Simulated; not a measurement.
BiClO (P4/nmm): measured values beside static-lattice DFT from the program (plane waves, PAW), each functional on its own relaxed cell.

Basis and source of the measured values:
- gap: optical gap; temperature not stated; as given in Zhao Ran, Xinjiang Wang, Yuwei Li et al., npj Computational Materials (2018), arXiv:1808.07618
- ΔH_f: room temperature; 298 K; as given in CRC Handbook of Chemistry and Physics, Standard Thermodynamic Properties of Chemical Substances

```json
[
 {"quantity": "gap (eV)", "measured": "3.32", "PBE": "…"},
 {"quantity": "ΔH_f (eV/atom)", "measured": "-1.27", "PBE": "…"}
]
```

Q: Fill in the missing entries.

A: 
- gap (eV), PBE: 2.62
- ΔH_f (eV/atom), PBE: -1.24

Where the basis is not the static lattice, differences also hold thermal and zero-point effects, which the calculations leave out.

Standing as an ambient phase not checked: BiClO, P4/nmm (Bi on 2c, Cl on 2c, O on 2b). Weakly bound layers, chains or molecules computed without a dispersion correction, so cells and soft constants are ill determined: BiClO, P4/nmm (Bi on 2c, Cl on 2c, O on 2b). The cell was relaxed under the symmetry of its start. Scalar-relativistic: spin–orbit coupling is off unless named, which matters more the heavier the elements.

Potentials: the later of the program's two PAW sets.

The program is a plane-wave DFT code.

Formation energies count from the lowest solids of the elements computed at the same level, not from gases.
